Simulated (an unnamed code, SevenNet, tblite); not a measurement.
Lattice parameter a of rock-salt MgSe: levels of theory against measurement

Reference value: 5.46 Å (measured, room temperature, not corrected to a static lattice; as tabulated in Lucero et al. (2012), arXiv:1111.4515).

What do IPEA1-xTB, SevenNet-l3i5, LDA, PBE, PBEsol, PBE-D3(BJ), PBE-D4, rVV10, r²SCAN, r²SCAN+rVV10, HSE06, PBE0 give, and how far is each from the reference?


```
level (code)              value (Å)  difference (%)
------------------------  ---------  --------------
IPEA1-xTB (tblite)            5.461           +0.02
SevenNet-l3i5 (SevenNet)      5.508           +0.88
LDA (unnamed code)                  5.391           -1.26
PBE (unnamed code)                  5.508           +0.88
PBEsol (unnamed code)               5.450           -0.18
PBE-D3(BJ) (unnamed code)           5.424           -0.66
PBE-D4 (unnamed code)               5.442           -0.33
rVV10 (unnamed code)                5.532           +1.32
r²SCAN (unnamed code)               5.472           +0.22
r²SCAN+rVV10 (unnamed code)         5.454           -0.11
HSE06 (unnamed code)                5.465           +0.09
PBE0 (unnamed code)                 5.466           +0.11
```

Leaving aside IPEA1-xTB, which closes the gap of this solid: The reference is not for a static lattice or low temperature, so close values are not ranked against it. Off by more than 1.25 % (a bound picked here): LDA (-1.26 %), rVV10 (+1.32 %).

The reference has no zero-point or thermal correction, while the calculations are for a static lattice, so the differences are not the levels' errors alone. A static lattice is as a rule a little smaller than the measured one.  IPEA1-xTB: this parameter set was refitted to ionisation energies, not structures. IPEA1-xTB: this level closes the gap of the solid. IPEA1-xTB: the run uses a supercell at the zone centre in place of a k mesh. Cutoffs and k meshes differ between the levels. The unnamed code's density-functional and Hartree–Fock values are scalar-relativistic unless marked +SOC, with PAW data made under PBE.

Machine-learned potentials (SevenNet-l3i5) are trained on DFT data, which may include these solids.

Differences are worked out from the printed values.

The unnamed code is a quantum-chemistry and plane-wave program.
